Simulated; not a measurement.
With r²SCAN+D4 (plane waves, PAW), P in the black phosphorus structure (Cmce) relaxes to a = 3.298 Å, b = 10.688 Å, c = 4.473 Å. P has 3 nearest neighbours from 2.21 Å (trigonal pyramidal).

Electronic character: no gap, with almost no states at the Fermi level (zero-gap or semimetallic).

Measured, for comparison: gap (eV) 0.35 [temperature not stated; as given in arXiv:1807.05623] against 0.00; V (Å³/atom) 18.97 [temperature not stated; as given in S. Appalakondaiah, G. Vaitheeswaran, S. Lebègue et al., Physical Review B (2012), arXiv:1211.3512] against 19.71. The calculation is for a static lattice.

Symmetry was held in the r²SCAN+D4 relaxation.

Potentials: the later of the program's two PAW sets.
